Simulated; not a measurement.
Results of PBE-D3(BJ) (plane waves, PAW) for rock-salt RbF.

Numerical settings: plane-wave cutoff 520 eV, 10×10×10 k mesh, Fermi–Dirac smearing 0.01 eV, scalar-relativistic PAW data made under PBE.

Response to compression and expansion:

```csv
V (Å³/atom),P (GPa),direct gap at Γ (eV),smallest gap on the k mesh (eV)
21.428,1.97,6.044,5.895
21.883,1.23,5.936,5.813
22.339,0.58,5.833,5.734
22.795,0.00,5.734,5.657
23.251,-0.52,5.640,5.583
23.707,-0.97,5.549,5.510
24.163,-1.38,5.462,5.438
```

The fundamental gap (5.66 eV at the equilibrium volume, with added k points) lies elsewhere than Γ–Γ.

Measured, for comparison: band gap 10.3 eV (temperature not stated, no zero-point or thermal correction; as tabulated in Aguado et al. (1998), arXiv:cond-mat/9809176).

Spin–orbit coupling is not included.

The program is an electronic-structure code.
